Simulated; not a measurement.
**AlS (doublet): one geometry, many settings at distance Al1–S2 = 2.839 Å**

Aim: run AlS (doublet) at one geometry under a spread of methods and options, and see what each costs and gives.

Program: an electronic-structure code, Gaussian basis. Level of theory: the settings change from run to run. These are calculated values, not measurements.

28 further runs of the same task are left out: 2 for a known fault of the program, 25 that didn't finish, 1 set aside as unsound or not needed.

**1. What is computed**

The geometry derives from a PBE0/def2-TZVP stationary point (not a proven minimum). One bond is set to the value named and the two fragments are kept rigid.

2 atoms, charge 0, spin multiplicity 2.

Atoms are counted from 1 here; the program's logs count them from 0.

No contacts short enough for the rule that draws bonds.

**2. CCSDT(Q) on ROHF/6-31G**

The input, in.yaml:

```yaml
crystal:
  periodic: [false, false, false]
  atoms:
    - {symbol: Al, position_ang: [0.000000, 0.000000, 0.000000]}
    - {symbol: S, position_ang: [0.000000, 0.000000, 2.839000]}
basis:
  gaussian: {orbitals: 6-31G}
magnetization: {spin_polarized: false, initial_magnetization: 1}
hamiltonian: {pseudopotentials: {relativity: none}}
correlation: {method: ccsdt_q, electrons: valence}
output: {forces: true}
```

Run with:

```bash
dft run in.yaml --threads 1 --pin off --events-out ev --progress --plain --max-ram 2393MiB
```

Log (excerpt; [...] marks lines left out):

```text
Functional definition: HF
  name "HF"
  cite "Fock, Z. Phys. 61, 126 (1930) doi:10.1007/BF01340294"
  parent pbe
[...]
495 factors; integrals over basis functions are off by at most 7.5e-8 eV
[...]
mean field -17398.29340150 eV, -639.3754895183 hartree, gradient 1.3e-6 eV, S^2 0.750000; 10 other end points of the search recorded, 0 dependent functions left out
[...]
determinant -17398.29340150 eV, -639.3754895183 hartree, with singles and doubles -17400.52525413 eV, -639.4575085896 hartree
determinant -17397.53662248 eV, -639.3476784023 hartree, with singles and doubles -17399.94528780 eV, -639.4361952201 hartree
10 core orbitals not correlated: weight in the atoms' cores, before any rotation towards them, 1.000 or more for the frozen orbitals, at most 0.000 for the correlated occupied ones
reference -17398.29340150 eV, -639.3754895183 hartree; 5, 4 occupied and 11, 12 virtual orbitals, 495 factors
second order -1.64135893 eV of doubles, -0.00591280 eV of singles
cycle   1  -1.97693015 eV  change   -3.3e-1 eV  update   9.7e-2
[...]
cycle  26  -2.30974536 eV  change   -5.3e-7 eV  update   3.1e-7
perturbative correction -0.00353888 eV, -0.0001300516 hartree
[...]
Total energy: -17400.60668574 eV, -639.4605011461 hartree
Atom 0 at     0.000000     0.000000     0.000000 Å, force    -0.000000    -0.000000     1.394467 eV/Å
Atom 1 at     0.000000     0.000000     2.839000 Å, force     0.000000     0.000000    -1.394467 eV/Å
Dipole moment:     0.000000    -0.000000    -1.018610 e Å
```

Wall time 10 s (1 thread of INTEL XEON PLATINUM 8581C at 2.10GHz, shared host).

From the report: correlation -2.3133 eV; T1 0.031; largest double amplitude 0.10.

**3. CCSDT(Q) on ROHF/cc-pVDZ**

The input, in.yaml:

```yaml
crystal:
  periodic: [false, false, false]
  atoms:
    - {symbol: Al, position_ang: [0.000000, 0.000000, 0.000000]}
    - {symbol: S, position_ang: [0.000000, 0.000000, 2.839000]}
basis:
  gaussian: {orbitals: cc-pVDZ}
magnetization: {spin_polarized: false, initial_magnetization: 1}
hamiltonian: {pseudopotentials: {relativity: scalar}}
correlation: {method: ccsdt_q, electrons: outside_noble_gas}
output: {forces: true}
```

Same command.

Log (excerpt; [...] marks lines left out):

```text
Functional definition: HF
  name "HF"
  cite "Fock, Z. Phys. 61, 126 (1930) doi:10.1007/BF01340294"
  parent pbe
[...]
663 factors; integrals over basis functions are off by at most 1.0e-7 eV
[...]
mean field -17436.47681337 eV, -640.7787040228 hartree, gradient 6.5e-6 eV, S^2 0.750000; 10 other end points of the search recorded, 0 dependent functions left out
[...]
determinant -17436.47681337 eV, -640.7787040228 hartree, with singles and doubles -17441.32907973 eV, -640.9570215226 hartree
determinant -17435.63909063 eV, -640.7479182802 hartree, with singles and doubles -17440.59116090 eV, -640.9299035059 hartree
10 core orbitals not correlated: weight in the atoms' cores, before any rotation towards them, 1.000 or more for the frozen orbitals, at most 0.000 for the correlated occupied ones
reference -17436.47681337 eV, -640.7787040228 hartree; 5, 4 occupied and 21, 22 virtual orbitals, 663 factors
second order -3.95535522 eV of doubles, -0.06865527 eV of singles
cycle   1  -4.57121956 eV  change   -5.5e-1 eV  update   9.5e-2
[...]
cycle  26  -5.04148894 eV  change    2.0e-7 eV  update   3.4e-7
perturbative correction -0.01562010 eV, -0.0005740279 hartree
[...]
Total energy: -17441.53392240 eV, -640.9645493521 hartree
Relativity: scalar
Atom 0 at     0.000000     0.000000     0.000000 Å, force    -0.000000    -0.000000     2.030605 eV/Å
Atom 1 at     0.000000     0.000000     2.839000 Å, force    -0.000000    -0.000000    -2.030605 eV/Å
Dipole moment:     0.000000    -0.000000    -0.765906 e Å
```

Run time: 35 s. Hardware: 1 thread of INTEL XEON PLATINUM 8581C at 2.10GHz, shared host; peak memory 0.46 GiB.

From the report: correlation -5.0571 eV; T1 0.034; largest double amplitude 0.10.

**4. CCSDT on UHF/6-31G***

The input, in.yaml:

```yaml
crystal:
  periodic: [false, false, false]
  atoms:
    - {symbol: Al, position_ang: [0.000000, 0.000000, 0.000000]}
    - {symbol: S, position_ang: [0.000000, 0.000000, 2.839000]}
basis:
  gaussian: {orbitals: "6-31G*"}
magnetization: {spin_polarized: true, initial_magnetization: 1}
correlation: {method: ccsdt, electrons: outside_noble_gas, diis_vectors: 2}
scf: {lower_state_search: full}
output: {forces: true}
```

Launched as before.

Log (excerpt; [...] marks lines left out):

```text
Functional definition: HF
  name "HF"
  cite "Fock, Z. Phys. 61, 126 (1930) doi:10.1007/BF01340294"
  parent pbe
[...]
584 factors; integrals over basis functions are off by at most 1.4e-7 eV
[...]
mean field -17398.67151696 eV, -639.3893850052 hartree, gradient 1.6e-6 eV, S^2 0.767888; 30 other end points of the search recorded, 0 dependent functions left out
determinant -17398.67151696 eV, -639.3893850052 hartree, with singles and doubles -17403.10859167 eV, -639.5524444933 hartree
determinant -17397.88454933 eV, -639.3604644781 hartree, with singles and doubles -17402.37688223 eV, -639.5255546672 hartree
determinant -17396.77339963 eV, -639.3196304799 hartree, with singles and doubles -17400.73433641 eV, -639.4651922217 hartree
determinant -17396.67876251 eV, -639.3161526298 hartree, with singles and doubles -17400.56342599 eV, -639.4589113796 hartree
[...]
determinant -17395.51066313 eV, -639.2732257694 hartree, with singles and doubles -17399.57972860 eV, -639.4227611674 hartree
determinant -17395.36389645 eV, -639.2678321934 hartree, with singles and doubles -17399.35902991 eV, -639.4146506401 hartree
10 core orbitals not correlated: weight in the atoms' cores, before any rotation towards them, 1.000 or more for the frozen orbitals, at most 0.000 for the correlated occupied ones
reference -17398.67151696 eV, -639.3893850052 hartree; 5, 4 occupied and 23, 24 virtual orbitals, 584 factors
second order -3.61871084 eV of doubles, -0.00000000 eV of singles
cycle   1  -4.14818242 eV  change   -5.3e-1 eV  update   9.4e-2
[...]
cycle  46  -4.62162935 eV  change   -6.4e-8 eV  update   2.0e-7
[...]
Total energy: -17403.29314631 eV, -639.5592267510 hartree
Atom 0 at     0.000000     0.000000     0.000000 Å, force    -0.000000    -0.000000     2.079662 eV/Å
Atom 1 at     0.000000     0.000000     2.839000 Å, force     0.000000    -0.000000    -2.079662 eV/Å
Dipole moment:    -0.000000     0.000000    -0.862495 e Å
```

It took 34 s on 1 thread of INTEL XEON PLATINUM 8581C at 2.10GHz, shared host; peak memory 0.36 GiB.

From the report: ⟨S²⟩ of the determinant 0.768 (pure doublet: 0.75); correlation -4.6216 eV; T1 0.030; largest double amplitude 0.10.

**5. CISD/6-31++G****

The input, in.yaml:

```yaml
crystal:
  periodic: [false, false, false]
  atoms:
    - {symbol: Al, position_ang: [0.000000, 0.000000, 0.000000]}
    - {symbol: S, position_ang: [0.000000, 0.000000, 2.839000]}
basis:
  gaussian: {orbitals: "6-31++G**"}
magnetization: {spin_polarized: false, initial_magnetization: 1}
correlation: {active_space: {ras: {orbitals: [14, 1, 31], electrons: 29, max_holes: 2, max_particles: 2}, fixed_orbitals: true}}
accuracy: high
```

Launched as before.

Log (excerpt; [...] marks lines left out):

```text
Functional definition: HF
  name "HF"
  cite "Fock, Z. Phys. 61, 126 (1930) doi:10.1007/BF01340294"
  parent pbe
[...]
719 factors; integrals over basis functions are off by at most 3.6e-9 eV
[...]
mean field -17398.62530361 eV, -639.3876866960 hartree, gradient 2.5e-8 eV, S^2 0.750000; 10 other end points of the search recorded, 0 dependent functions left out
reference -17398.62530361 eV, -639.3876866960 hartree; 15, 14 occupied and 31, 32 virtual orbitals, 719 factors
state -17403.38190935 eV, -639.5624887328 hartree
Total energy: -17403.38190935 eV, -639.5624887328 hartree
```

It took 85 s on 1 thread of INTEL XEON PLATINUM 8581C at 2.10GHz, shared host; peak memory 0.29 GiB.

From the report: 135,290 determinants.

**6. The runs in one table**

```
                                    level         correlated  functions  energy (eV)  time
                   CCSDT(Q) on ROHF/6-31G            valence         26  -17400.6067  10 s
CCSDT(Q) on ROHF/cc-pVDZ (relativity set)  outside noble gas         36  -17441.5339  35 s
                      CCSDT on UHF/6-31G*  outside noble gas         38  -17403.2931  34 s
                           CISD/6-31++G**                all         46  -17403.3819  85 s
```

**7. Results**

| quantity | value |
| --- | --- |
| runs | 4 |
| quickest | CCSDT(Q) on ROHF/6-31G, 10 s |
| slowest | CISD/6-31++G**, 85 s |

In words: Total energies in different bases, with other cores or another treatment of relativity can't be set against each other. CISD/6-31++G** took 9 times as long as CCSDT(Q) on ROHF/6-31G; the jobs differ in more than the method.

Hardware used for the timed runs behind this: one thread of Intel Xeon Platinum 8581C. The machines were shared, and the program was a development build.
